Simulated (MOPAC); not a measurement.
**C2H4 (ethylene): MNDO**

Aim: the adiabatic ionisation energy of C2H4 (ethylene) at MNDO, from 2 runs. 

The results are computed with MOPAC 23.2.5.

9 further runs of the same task are left out: 1 that didn't finish, 8 set aside as unsound or not needed.

**The experiment to reproduce.**

NIST CCCBDB quotes, for the gas: adiabatic ionisation energy 10.51 eV.

Active Thermochemical Tables quotes, for the gas at 298.15 K: heat of formation 12.6 kcal/mol.

The results are compared with them further down.

## Step 1: The molecule

C2H4 has 6 atoms, charge 0, and is taken as a singlet. As SMILES, `C=C`. All atoms were displaced at random from a relaxed shape. The run starts from this shape.

Bond lengths: C1–C2 1.330 Å, C1–H3 1.071 Å, C1–H4 1.102 Å, C2–H5 1.079 Å, C2–H6 1.085 Å. Angles: C1–C2–H5 121.1°, C1–C2–H6 120.4°, C2–C1–H3 122.9°, C2–C1–H4 120.8°, H5–C2–H6 118.4°, H3–C1–H4 116.3°.

## Step 2: A geometry optimisation at MNDO

Input file run.mop:

```
mndo cycles=300 disp mullik gnorm=0.01 gradients singlet aux(precision=6) threads=1
C2H4

C     -0.088156 +1    -0.636456 +1    -0.129121 +1
C      0.089915 +1     0.650618 +1     0.153879 +1
H      0.017858 +1    -1.412354 +1     0.601903 +1
H     -0.375799 +1    -0.957017 +1    -1.143950 +1
H     -0.023079 +1     1.409279 +1    -0.605038 +1
H      0.364603 +1     0.960281 +1     1.157306 +1
```

Run with:

```bash
$ mopac run.mop
```

run.out:

```text
MOPAC v23.2.5
MNDO CALCULATION RESULTS

 *  MNDO       - The MNDO Hamiltonian to be used
 *  SINGLET    - SPIN STATE DEFINED AS A SINGLET
 *  THREADS=1  - MULTI-THREADING NOT USED
 *  CYCLES=    - DO A MAXIMUM OF 300 STEPS
 *  GNORM      - EXIT WHEN GRADIENT NORM DROPS BELOW 0.010
 *  AUX        - OUTPUT AUXILIARY INFORMATION
 *  GRADIENTS  - ALL GRADIENTS TO BE PRINTED
 *  DISP       - PRINT DISPERSION AND HYDROGEN BOND ENERGIES
 *  MULLIK     - THE MULLIKEN ANALYSIS TO BE PERFORMED
mndo cycles=300 disp mullik gnorm=0.01 gradients singlet aux(precision=6) threads=1
 C2H4

   ATOM   CHEMICAL          X               Y               Z
  NUMBER   SYMBOL      (ANGSTROMS)     (ANGSTROMS)     (ANGSTROMS)

     1       C         -0.08815600  *  -0.63645600  *  -0.12912100  *
     2       C          0.08991500  *   0.65061800  *   0.15387900  *
     3       H          0.01785800  *  -1.41235400  *   0.60190300  *
     4       H         -0.37579900  *  -0.95701700  *  -1.14395000  *
     5       H         -0.02307900  *   1.40927900  *  -0.60503800  *
     6       H          0.36460300  *   0.96028100  *   1.15730600  *

          CARTESIAN COORDINATES

    NO.       ATOM           X           Y           Z

     1         C         -0.0882     -0.6365     -0.1291
     2         C          0.0899      0.6506      0.1539
     3         H          0.0179     -1.4124      0.6019
     4         H         -0.3758     -0.9570     -1.1440
     5         H         -0.0231      1.4093     -0.6050
     6         H          0.3646      0.9603      1.1573

           Empirical Formula: C2 H4  =     6 atoms

      MOLECULAR POINT GROUP   :   D2h

 SINGLET STATE CALCULATION

      RHF CALCULATION, NO. OF DOUBLY OCCUPIED LEVELS = 6

          Geometry optimization using EF

          DIAGONAL MATRIX USED AS START HESSIAN

 CYCLE:     1 TIME:   0.000 TIME LEFT:  2.00D  GRAD.:    36.392 HEAT:  16.20232
 CYCLE:     2 TIME:   0.000 TIME LEFT:  2.00D  GRAD.:    29.901 HEAT:  15.95235
 CYCLE:     3 TIME:   0.000 TIME LEFT:  2.00D  GRAD.:    20.507 HEAT:  15.61071
 CYCLE:     4 TIME:   0.000 TIME LEFT:  2.00D  GRAD.:    28.498 HEAT:  15.56869
 CYCLE:     5 TIME:   0.000 TIME LEFT:  2.00D  GRAD.:    26.877 HEAT:  15.53009
 CYCLE:     6 TIME:   0.008 TIME LEFT:  2.00D  GRAD.:    21.529 HEAT:  15.50318
 CYCLE:     7 TIME:   0.000 TIME LEFT:  2.00D  GRAD.:    11.969 HEAT:  15.45523
 CYCLE:     8 TIME:   0.000 TIME LEFT:  2.00D  GRAD.:     7.936 HEAT:  15.40081
 CYCLE:     9 TIME:   0.000 TIME LEFT:  2.00D  GRAD.:     6.324 HEAT:  15.39451
 CYCLE:    10 TIME:   0.000 TIME LEFT:  2.00D  GRAD.:     5.982 HEAT:  15.39233
 CYCLE:    11 TIME:   0.000 TIME LEFT:  2.00D  GRAD.:     1.450 HEAT:  15.38098
 CYCLE:    12 TIME:   0.000 TIME LEFT:  2.00D  GRAD.:     0.383 HEAT:  15.38045
 CYCLE:    13 TIME:   0.000 TIME LEFT:  2.00D  GRAD.:     0.212 HEAT:  15.38033
 CYCLE:    14 TIME:   0.008 TIME LEFT:  2.00D  GRAD.:     0.158 HEAT:  15.38015
 CYCLE:    15 TIME:   0.000 TIME LEFT:  2.00D  GRAD.:     0.127 HEAT:  15.38011
 CYCLE:    16 TIME:   0.000 TIME LEFT:  2.00D  GRAD.:     0.057 HEAT:  15.38008
 CYCLE:    17 TIME:   0.000 TIME LEFT:  2.00D  GRAD.:     0.037 HEAT:  15.38008
 CYCLE:    18 TIME:   0.000 TIME LEFT:  2.00D  GRAD.:     0.038 HEAT:  15.38008
 CYCLE:    19 TIME:   0.000 TIME LEFT:  2.00D  GRAD.:     0.036 HEAT:  15.38008
 CYCLE:    20 TIME:   0.000 TIME LEFT:  2.00D  GRAD.:     0.021 HEAT:  15.38008
 CYCLE:    21 TIME:   0.000 TIME LEFT:  2.00D  GRAD.:     0.011 HEAT:  15.38008
 CYCLE:    22 TIME:   0.000 TIME LEFT:  2.00D  GRAD.:     0.007 HEAT:  15.38008

     GRADIENT =  0.00746 IS LESS THAN CUTOFF =  0.01000

 -------------------------------------------------------------------------------
 mndo cycles=300 disp mullik gnorm=0.01 gradients singlet aux(precision=6) threads=1
 C2H4

     GEOMETRY OPTIMISED USING EIGENVECTOR FOLLOWING (EF).
     SCF FIELD WAS ACHIEVED

                              MNDO CALCULATION

          FINAL HEAT OF FORMATION =         15.38008 KCAL/MOL =      64.35025 KJ/MOL

          TOTAL ENERGY            =      -7190.68889 KCAL/MOL = ELECTRONIC ENERGY + CORE-CORE REPULSION
          ENERGY OF ATOMS         =       7206.06897 KCAL/MOL
                              SUM =         15.38008 KCAL/MOL
          DISPERSION ENERGY       =          0.00000 KCAL/MOL
                              SUM =         15.38008 KCAL/MOL = FINAL HEAT OF FORMATION

          TOTAL ENERGY            =       -311.81778 EV
          ELECTRONIC ENERGY       =       -742.35433 EV
          CORE-CORE REPULSION     =        430.53655 EV
          COSMO AREA              =         71.30 SQUARE ANGSTROMS
          COSMO VOLUME            =         53.06 CUBIC ANGSTROMS

          GRADIENT NORM           =          0.00746          =       0.00305 PER ATOM
          IONIZATION POTENTIAL    =         10.175020 EV
          HOMO LUMO ENERGIES (EV) =        -10.175  1.318
          NO. OF FILLED LEVELS    =          6
          MOLECULAR WEIGHT        =         28.0536         POINT GROUP:  D2h

          MOLECULAR DIMENSIONS (Angstroms)

            Atom       Atom       Distance
            H     6    H     4     3.11602
            H     5    H     3     2.95681
            H     5    C     1     0.00009

          SCF CALCULATIONS        =         26

          WALL-CLOCK TIME         =      0.031 SECONDS
          COMPUTATION TIME        =      0.031 SECONDS

       FINAL  POINT  AND  DERIVATIVES

   PARAMETER     ATOM    TYPE            VALUE        GRADIENT
      1          1  C    CARTESIAN X    -0.094024     -0.000701  KCAL/ANGSTROM
      2          1  C    CARTESIAN Y    -0.639981     -0.000625  KCAL/ANGSTROM
      3          1  C    CARTESIAN Z    -0.137323      0.002349  KCAL/ANGSTROM
      4          2  C    CARTESIAN X     0.092094     -0.005153  KCAL/ANGSTROM
      5          2  C    CARTESIAN Y     0.648990      0.000476  KCAL/ANGSTROM
      6          2  C    CARTESIAN Z     0.154996     -0.001351  KCAL/ANGSTROM
      7          3  H    CARTESIAN X     0.014794      0.002490  KCAL/ANGSTROM
      8          3  H    CARTESIAN Y    -1.439295      0.000525  KCAL/ANGSTROM
      9          3  H    CARTESIAN Z     0.594421      0.000979  KCAL/ANGSTROM
     10          4  H    CARTESIAN X    -0.369015      0.001471  KCAL/ANGSTROM
     11          4  H    CARTESIAN Y    -0.992230     -0.000959  KCAL/ANGSTROM
     12          4  H    CARTESIAN Z    -1.130529      0.000949  KCAL/ANGSTROM
     13          5  H    CARTESIAN X    -0.016717      0.001233  KCAL/ANGSTROM
     14          5  H    CARTESIAN Y     1.447846     -0.000887  KCAL/ANGSTROM
     15          5  H    CARTESIAN Z    -0.577261     -0.001651  KCAL/ANGSTROM
     16          6  H    CARTESIAN X     0.367256      0.000660  KCAL/ANGSTROM
     17          6  H    CARTESIAN Y     1.001655      0.001471  KCAL/ANGSTROM
     18          6  H    CARTESIAN Z     1.148045     -0.001275  KCAL/ANGSTROM

   ATOM   CHEMICAL          X               Y               Z
  NUMBER   SYMBOL      (ANGSTROMS)     (ANGSTROMS)     (ANGSTROMS)

     1       C         -0.09402433  *  -0.63998054  *  -0.13732275  *
     2       C          0.09209418  *   0.64898986  *   0.15499647  *
     3       H          0.01479428  *  -1.43929496  *   0.59442055  *
     4       H         -0.36901459  *  -0.99223010  *  -1.13052866  *
     5       H         -0.01671700  *   1.44784633  *  -0.57726086  *
     6       H          0.36725553  *   1.00165517  *   1.14804544  *

                             CARTESIAN COORDINATES

   1    C       -0.094024326    -0.639980535    -0.137322747
   2    C        0.092094183     0.648989862     0.154996474
   3    H        0.014794282    -1.439294962     0.594420555
   4    H       -0.369014589    -0.992230101    -1.130528659
   5    H       -0.016717002     1.447846333    -0.577260857
   6    H        0.367255527     1.001655170     1.148045437

           Empirical Formula: C2 H4  =     6 atoms

      MOLECULAR POINT GROUP   :   D2h

                  EIGENVALUES
 -35.30952 -22.65489 -15.82777 -14.60633 -12.64564 -10.17502   1.31822   3.79243
   4.79564   5.41573   5.57671   6.52956

              NET ATOMIC CHARGES AND DIPOLE CONTRIBUTIONS

  ATOM NO.   TYPE          CHARGE      No. of ELECS.   s-Pop       p-Pop
    1          C          -0.079889        4.0799     1.22988     2.85001
    2          C          -0.079883        4.0799     1.22989     2.85000
    3          H           0.039959        0.9600     0.96004
    4          H           0.039917        0.9601     0.96008
    5          H           0.039922        0.9601     0.96008
    6          H           0.039975        0.9600     0.96003
 DIPOLE           X         Y         Z       TOTAL
 POINT-CHG.     0.000     0.000     0.000     0.000
 HYBRID         0.000    -0.000    -0.000     0.000
 SUM            0.000    -0.000     0.000     0.000

          ATOMIC ORBITAL ELECTRON POPULATIONS

     Atom    s        px        py        pz
    1  C   1.22988   0.99530   0.92260   0.93210
    2  C   1.22989   0.99529   0.92261   0.93209
    3  H   0.96004
    4  H   0.96008
    5  H   0.96008
    6  H   0.96003

           MULLIKEN POPULATION ANALYSIS

        MULLIKEN POPULATIONS AND CHARGES

      NO.  ATOM   POPULATION      CHARGE
        1    C     4.146778     -0.146778
        2    C     4.146770     -0.146770
        3    H     0.926596      0.073404
        4    H     0.926639      0.073361
        5    H     0.926636      0.073364
        6    H     0.926581      0.073419

 *                    *
 * JOB ENDED NORMALLY *
 *                    *

 TOTAL JOB TIME:             0.03 SECONDS

 == MOPAC DONE ==
```

Run time: 0.06 s. Hardware: 1 thread of Arm Neoverse N1, shared host.

Step by step:

| step | energy from the first frame kept (eV) | largest force (eV/Å) |
| --- | --- | --- |
| 0 | 0.0000 | 1.0968 |
| 1 | -0.0108 | 0.8806 |
| 2 | -0.0257 | 0.5753 |
| 3 | -0.0275 | 0.8331 |
| 4 | -0.0292 | 0.7930 |
| 5 | -0.0303 | 0.6083 |
| 6 | -0.0324 | 0.3079 |
| 7 | -0.0348 | 0.2311 |
| 8 | -0.0350 | 0.1821 |
| 9 | -0.0351 | 0.1633 |
| 10 | -0.0356 | 0.0439 |
| 11 | -0.0356 | 0.0119 |
| 12 | -0.0356 | 0.0051 |
| 13 | -0.0357 | 0.0036 |
| 14 | -0.0357 | 0.0034 |
| 15 | -0.0357 | 0.0011 |
| 16 | -0.0357 | 0.0008 |
| 17 | -0.0357 | 0.0009 |
| 18 | -0.0357 | 0.0010 |
| 19 | -0.0357 | 0.0006 |
| 20 | -0.0357 | 0.0003 |
| 21 | -0.0357 | 0.0002 |

After the run. Bond lengths: C1–C2 1.335 Å, C1–H3 1.089 Å, C1–H4 1.089 Å, C2–H5 1.089 Å, C2–H6 1.089 Å. Angles: C1–C2–H5 123.2°, C1–C2–H6 123.2°, C2–C1–H3 123.2°, C2–C1–H4 123.2°, H5–C2–H6 113.6°, H3–C1–H4 113.6°.

## Step 3: The doublet cation: a geometry optimisation at MNDO

Input file mol.mop:

```
mndo charge=1 doublet cycles=300 disp gnorm=0.05 aux(precision=6) t=10m threads=1
C2H4 charge 1

C     -0.094024 +1    -0.639981 +1    -0.137323 +1
C      0.092094 +1     0.648990 +1     0.154996 +1
H      0.014794 +1    -1.439295 +1     0.594421 +1
H     -0.369015 +1    -0.992230 +1    -1.130529 +1
H     -0.016717 +1     1.447846 +1    -0.577261 +1
H      0.367256 +1     1.001655 +1     1.148045 +1
```

Run with:

```bash
$ mopac mol.mop
```

mol.out:

```text
MOPAC v23.2.5
MNDO CALCULATION RESULTS

 *  MNDO       - The MNDO Hamiltonian to be used
 *  DOUBLET    - SPIN STATE DEFINED AS A DOUBLET
 *
 *
 *
 *                 CHARGE ON SYSTEM = +1
 *
 *
 *
 *  THREADS=1  - MULTI-THREADING NOT USED
 *  CYCLES=    - DO A MAXIMUM OF 300 STEPS
 *  GNORM      - EXIT WHEN GRADIENT NORM DROPS BELOW 0.050
 *  AUX        - OUTPUT AUXILIARY INFORMATION
 *  DISP       - PRINT DISPERSION AND HYDROGEN BOND ENERGIES
mndo charge=1 doublet cycles=300 disp gnorm=0.05 aux(precision=6) t=10m threads=1
 C2H4 charge 1

   ATOM   CHEMICAL          X               Y               Z
  NUMBER   SYMBOL      (ANGSTROMS)     (ANGSTROMS)     (ANGSTROMS)

     1       C         -0.09402400  *  -0.63998100  *  -0.13732300  *
     2       C          0.09209400  *   0.64899000  *   0.15499600  *
     3       H          0.01479400  *  -1.43929500  *   0.59442100  *
     4       H         -0.36901500  *  -0.99223000  *  -1.13052900  *
     5       H         -0.01671700  *   1.44784600  *  -0.57726100  *
     6       H          0.36725600  *   1.00165500  *   1.14804500  *

          CARTESIAN COORDINATES

    NO.       ATOM           X           Y           Z

     1         C         -0.0940     -0.6400     -0.1373
     2         C          0.0921      0.6490      0.1550
     3         H          0.0148     -1.4393      0.5944
     4         H         -0.3690     -0.9922     -1.1305
     5         H         -0.0167      1.4478     -0.5773
     6         H          0.3673      1.0017      1.1480

           Empirical Formula: C2 H4  =     6 atoms

      MOLECULAR POINT GROUP   :   D2h

 DOUBLET STATE CALCULATION

          UHF CALCULATION, NO. OF ALPHA ELECTRONS =    6
                           NO. OF BETA  ELECTRONS =    5

          Geometry optimization using EF

          DIAGONAL MATRIX USED AS START HESSIAN

 CYCLE:     1 TIME:   0.000 TIME LEFT: 10.00M  GRAD.:   195.732 HEAT:  244.5818
 CYCLE:     2 TIME:   0.008 TIME LEFT: 10.00M  GRAD.:   127.188 HEAT:  241.2833
 CYCLE:     3 TIME:   0.000 TIME LEFT: 10.00M  GRAD.:    44.451 HEAT:  239.1812
 CYCLE:     4 TIME:   0.000 TIME LEFT: 10.00M  GRAD.:    26.958 HEAT:  238.2451
 CYCLE:     5 TIME:   0.000 TIME LEFT: 10.00M  GRAD.:    15.709 HEAT:  238.0141
 CYCLE:     6 TIME:   0.000 TIME LEFT: 10.00M  GRAD.:     3.034 HEAT:  237.9439
 CYCLE:     7 TIME:   0.008 TIME LEFT: 10.00M  GRAD.:     2.135 HEAT:  237.9335
 CYCLE:     8 TIME:   0.000 TIME LEFT: 10.00M  GRAD.:     1.967 HEAT:  237.9299
 CYCLE:     9 TIME:   0.000 TIME LEFT: 10.00M  GRAD.:     3.864 HEAT:  237.9327
 CYCLE:    10 TIME:   0.000 TIME LEFT: 10.00M  GRAD.:     0.136 HEAT:  237.9289
 CYCLE:    11 TIME:   0.000 TIME LEFT: 10.00M  GRAD.:     0.063 HEAT:  237.9289
 CYCLE:    12 TIME:   0.000 TIME LEFT: 10.00M  GRAD.:     0.039 HEAT:  237.9289

     GRADIENT =  0.03928 IS LESS THAN CUTOFF =  0.05000

 -------------------------------------------------------------------------------
 mndo charge=1 doublet cycles=300 disp gnorm=0.05 aux(precision=6) t=10m threads=1
 C2H4 charge 1

     GEOMETRY OPTIMISED USING EIGENVECTOR FOLLOWING (EF).
     SCF FIELD WAS ACHIEVED

                              MNDO CALCULATION

          FINAL HEAT OF FORMATION =        237.92886 KCAL/MOL =     995.49434 KJ/MOL

          TOTAL ENERGY            =      -6968.14011 KCAL/MOL = ELECTRONIC ENERGY + CORE-CORE REPULSION
          ENERGY OF ATOMS         =       7206.06897 KCAL/MOL
                              SUM =        237.92886 KCAL/MOL
          DISPERSION ENERGY       =          0.00000 KCAL/MOL
                              SUM =        237.92886 KCAL/MOL = FINAL HEAT OF FORMATION

          TOTAL ENERGY            =       -302.16715 EV
          ELECTRONIC ENERGY       =       -721.82002 EV
          CORE-CORE REPULSION     =        419.65286 EV
          COSMO AREA              =         72.35 SQUARE ANGSTROMS
          COSMO VOLUME            =         54.10 CUBIC ANGSTROMS

          GRADIENT NORM           =          0.03928          =       0.01604 PER ATOM
          IONIZATION POTENTIAL    =         18.356372 EV
          ALPHA SOMO LUMO (EV)    =        -18.356 -7.812
          BETA  SOMO LUMO (EV)    =        -20.214 -9.130
          NO. OF ALPHA ELECTRONS  =          6
          NO. OF BETA  ELECTRONS  =          5
          MOLECULAR WEIGHT        =         28.0536         POINT GROUP:  D2h

          MOLECULAR DIMENSIONS (Angstroms)

            Atom       Atom       Distance
            H     6    H     4     3.17934
            H     5    H     3     3.01623
            H     4    C     1     0.00012

          SCF CALCULATIONS        =         17

          WALL-CLOCK TIME         =      0.031 SECONDS
          COMPUTATION TIME        =      0.026 SECONDS

   ATOM   CHEMICAL          X               Y               Z
  NUMBER   SYMBOL      (ANGSTROMS)     (ANGSTROMS)     (ANGSTROMS)

     1       C         -0.10069549  *  -0.68629090  *  -0.14785485  *
     2       C          0.09876429  *   0.69531182  *   0.16552588  *
     3       H          0.01505145  *  -1.46887480  *   0.60579804  *
     4       H         -0.37637743  *  -1.01285684  *  -1.15339832  *
     5       H         -0.01698843  *   1.47737137  *  -0.58861704  *
     6       H          0.37463654  *   1.02229511  *   1.17090013  *

                             CARTESIAN COORDINATES

   1    C       -0.100695485    -0.686290896    -0.147854854
   2    C        0.098764290     0.695311820     0.165525885
   3    H        0.015051451    -1.468874798     0.605798040
   4    H       -0.376377434    -1.012856839    -1.153398325
   5    H       -0.016988435     1.477371365    -0.588617044
   6    H        0.374636544     1.022295110     1.170900126

           Empirical Formula: C2 H4  =     6 atoms

      MOLECULAR POINT GROUP   :   D2h

          ALPHA EIGENVALUES
 -42.69365 -30.76377 -23.17298 -22.10500 -20.32655 -18.35637  -7.81178  -3.38498
  -3.09032  -2.58922  -2.27036  -2.00786

           BETA EIGENVALUES
 -41.40077 -30.09696 -22.97332 -21.81633 -20.21364  -9.13003  -5.81027  -3.25781
  -2.72495  -2.25558  -2.07352  -1.65142

              NET ATOMIC CHARGES AND DIPOLE CONTRIBUTIONS

  ATOM NO.   TYPE          CHARGE      No. of ELECS.   s-Pop       p-Pop
    1          C           0.246879        3.7531     1.29868     2.45444
    2          C           0.246914        3.7531     1.29867     2.45441
    3          H           0.126582        0.8734     0.87342
    4          H           0.126520        0.8735     0.87348
    5          H           0.126517        0.8735     0.87348
    6          H           0.126588        0.8734     0.87341
 DIPOLE           X         Y         Z       TOTAL
 POINT-CHG.     0.000    -0.000     0.000     0.000
 HYBRID        -0.000    -0.000    -0.000     0.000
 SUM            0.000    -0.000     0.000     0.000

          ATOMIC ORBITAL ELECTRON POPULATIONS

     Atom    s        px        py        pz
    1  C   1.29868   0.53168   0.92955   0.99321
    2  C   1.29867   0.53171   0.92951   0.99319
    3  H   0.87342
    4  H   0.87348
    5  H   0.87348
    6  H   0.87341

                    (SZ)    =    0.500000
                    (S**2)  =    0.753075

          ATOMIC ORBITAL SPIN POPULATIONS

    Atom   Total    s     px     py     pz
         Atomic
    1  C  0.5533  0.023  0.469  0.010  0.052
    2  C  0.5534  0.023  0.469  0.010  0.052
    3  H -0.0267 -0.027
    4  H -0.0267 -0.027
    5  H -0.0267 -0.027
    6  H -0.0267 -0.027

 *                    *
 * JOB ENDED NORMALLY *
 *                    *

 TOTAL JOB TIME:             0.03 SECONDS

 == MOPAC DONE ==
```

It took 0.04 s on 1 thread of Arm Neoverse N1, shared host.

The path in brief:

| step | energy from the first frame kept (eV) | largest force (eV/Å) |
| --- | --- | --- |
| 0 | 0.0000 | 5.9775 |
| 1 | -0.1430 | 3.3422 |
| 2 | -0.2342 | 1.0682 |
| 3 | -0.2748 | 0.6072 |
| 4 | -0.2848 | 0.3827 |
| 5 | -0.2878 | 0.0544 |
| 6 | -0.2883 | 0.0528 |
| 7 | -0.2885 | 0.0520 |
| 8 | -0.2883 | 0.0989 |
| 9 | -0.2885 | 0.0038 |
| 10 | -0.2885 | 0.0018 |
| 11 | -0.2885 | 0.0009 |

After the run. Bond lengths: C1–C2 1.431 Å, C1–H3 1.093 Å, C1–H4 1.093 Å, C2–H5 1.093 Å, C2–H6 1.093 Å. Angles: C1–C2–H5 121.7°, C1–C2–H6 121.7°, C2–C1–H3 121.7°, C2–C1–H4 121.7°, H5–C2–H6 116.6°, H3–C1–H4 116.6°.

## Step 4: Results

Level: MNDO.

| quantity | value |
| --- | --- |
| run 1, MNDO: total energy at the end | -11.45909 Eh |
| run 1, MNDO: dipole moment | 0.00 D |
| run 1, MNDO: HOMO energy | -10.18 eV |
| run 1, MNDO: LUMO energy | 1.32 eV |
| run 1, MNDO: HOMO–LUMO gap | 11.49 eV |
| run 1, MNDO: heat of formation | 15.4 kcal/mol |
| doublet cation: total energy at the end | -11.10444 Eh |
| doublet cation: HOMO energy (over α and β) | -18.36 eV |
| doublet cation: LUMO energy (over α and β) | -9.13 eV |
| doublet cation: heat of formation | 237.9 kcal/mol |
| doublet cation: ⟨S²⟩ | 0.753 |
| adiabatic ionisation energy (to the doublet cation, no zero-point term) | 9.651 eV |

What this shows: The adiabatic ionisation energy (to the doublet cation, no zero-point term) is 9.65 eV (223 kcal/mol). The measured adiabatic value is 10.51 eV (NIST CCCBDB), which includes the change in zero-point energy. The optimisation (run 1, MNDO) took 21 steps and changed the energy by -0.036 eV. Mulliken charges (run 1, MNDO) run from -0.15 on C1 to +0.07 on H6. The measured heat of formation at 298 K is 12.6 kcal/mol (Active Thermochemical Tables); the method is off by +2.8 kcal/mol. The optimisation (doublet cation) took 11 steps and changed the energy by -0.288 eV.
